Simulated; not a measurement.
Results of r²SCAN-D4 (PAW) for zinc-blende CuBr.

Settings: plane-wave cutoff 560 eV, 10×10×10 k mesh, Fermi–Dirac smearing 0.01 eV, no spin polarisation, scalar-relativistic PAW data made under PBE.

Results at a series of volumes:

```csv
V (Å³/atom),E − E_lowest (meV/atom),P (GPa)
20.938,14.73,3.76
21.384,6.26,2.35
21.829,1.50,1.10
22.275,0.00,0.00
22.720,1.40,-0.98
23.166,5.37,-1.85
23.611,11.60,-2.62
```

Estimate the bulk modulus from the pressures at 21.829 and 22.720 Å³/atom, and compare it with a fit to all energies.

B = −V dP/dV. Between V = 21.829 and 22.720 Å³/atom, dP/dV = (-0.98 − (1.10))/(22.720 − 21.829) = -2.33 GPa per Å³/atom; at the midpoint 22.274 Å³/atom this gives B ≈ 52.0 GPa. The third-order Birch–Murnaghan fit gives V0 = 22.273 Å³/atom, B0 = 52.0 GPa, B′ = 5.1, which lies within 1 % of that estimate.

Measured, for comparison: bulk modulus 36.6 GPa (temperature not stated, not corrected to a static lattice; as tabulated in Gopakumar et al. (2017), arXiv:1612.07068); equilibrium volume per atom 22.86 Å³/atom (low temperature, extrapolated to low temperature; as tabulated in arXiv:1206.3780). Computed (rounded) less measured: bulk modulus +42 %, equilibrium volume per atom -2.6 %.
